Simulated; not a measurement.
CdIn₂Te₄ (I-4, No. 82), treated with PBEsol (PAW).

Run with plane-wave cutoff 500 eV, 10×10×10 k mesh, Fermi–Dirac smearing 0.05 eV, scalar-relativistic PAW data made under PBE.

Computed at the level's own relaxed cell.

Problem. Give the computed equilibrium volume per atom, lattice constant a, c axis length and band gap.

Solution. 
- equilibrium volume per atom = 34.50 Å³/atom
- lattice constant a = 6.241 Å
- c axis length = 12.401 Å
- band gap = 0.81 eV (on the SCF k mesh)

Measured, for comparison: band gap 1.26 eV (temperature not stated, no zero-point or thermal correction, our sources range from 1.26 to 1.37; as tabulated in Kim et al. (2020), doi:10.1038/s41597-020-00723-8).

Spin–orbit coupling is not included; with these elements it can move the gap by several tenths of an eV or more.

Computed values are for the static lattice.
